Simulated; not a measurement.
AlSb (zinc blende, F-43m), plane-wave PAW r²SCAN, all energies at zero smearing, with the estimated change up to a 700 eV cutoff added, with one set of potentials and settings (totals compare only within such a set). Cell of 2 atoms (1 Sb, 1 Al): -7040.076 eV.

| element | reference phase | E (eV/atom) |
|---|---|---|
| Sb | R-3m, 2 atoms in the cell | -6499.1272 |
| Al | Fm-3m, 1 atoms in the cell | -540.4083 |

Formation energy per atom, worked out: (-7040.076 − 1×(-6499.1272) − 1×(-540.4083))/2 = -0.270 eV/atom (-26 kJ per mol of atoms), at 0 K, without zero-point energy or fitted corrections.

Measured, for comparison: ΔH_f (eV/atom) -0.26 [room temperature; 298 K; as given in Amanda Wang, Ryan Kingsbury, Matthew McDermott et al., Scientific Reports (2021), doi:10.1038/s41598-021-94550-5] against -0.27. The calculation is for a static lattice.

The r²SCAN relaxation kept the symmetry of its start; of distortions, only those at the zone centre were tested. The references are the lowest solids computed at this level, not always the standard phases. Scalar-relativistic: spin–orbit coupling is off unless named, which matters more the heavier the elements.

Potentials: the later of the program's two PAW sets.
